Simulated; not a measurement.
fcc Ca was calculated with PBE-D3(BJ) (PAW).

Settings: plane-wave cutoff 520 eV, 18×18×18 k mesh, Fermi–Dirac smearing 0.05 eV, scalar-relativistic PAW data made under PBE.

Pressure at four volumes; x = ln(V/40.214 Å³). One pressure is withheld.

```csv
V (Å³/atom),x,P (GPa)
37.801,-0.0619,1.206
40.214,0.0000,-0.030
41.823,0.0392,-0.704
42.627,0.0583,?
```

Question: Pass a parabola P(x) through the three rows shown, estimate the bulk modulus and its pressure derivative near zero pressure, and predict the withheld pressure.

Answer: Slopes between the rows: (-0.030 − (1.206))/(0.0000 − (-0.0619)) = -19.97 and (-0.704 − (-0.030))/(0.0392 − (0.0000)) = -17.19 GPa. Their difference over the span 0.1011 is c = 2.78/0.1011 = 27.5 GPa, so P(x) = 1.206 + (-19.97)(x − (-0.0619)) + 27.5 (x − (-0.0619))(x − (0.0000)). At the middle row B = −dP/dx = −[-19.97 + 27.5 × 0.0619] = 18.3 GPa, and B′ = dB/dP = 2c/B = 3.0. At x = 0.0583 the parabola gives -1.002 GPa; the run gives -1.001 GPa. The Birch–Murnaghan fit to the energies at all volumes has B0 = 18.3 GPa and B′ = 3.0.

Measured, for comparison: bulk modulus 18.6 GPa (corrected for temperature and zero-point phonon effects, sources range from 15.9 to 18.7; as tabulated in Levämäki et al. (2014), arXiv:1402.3671). Computed less measured: bulk modulus -1.6 % (inside the range of the sources held).

The program is a code for electronic structure.
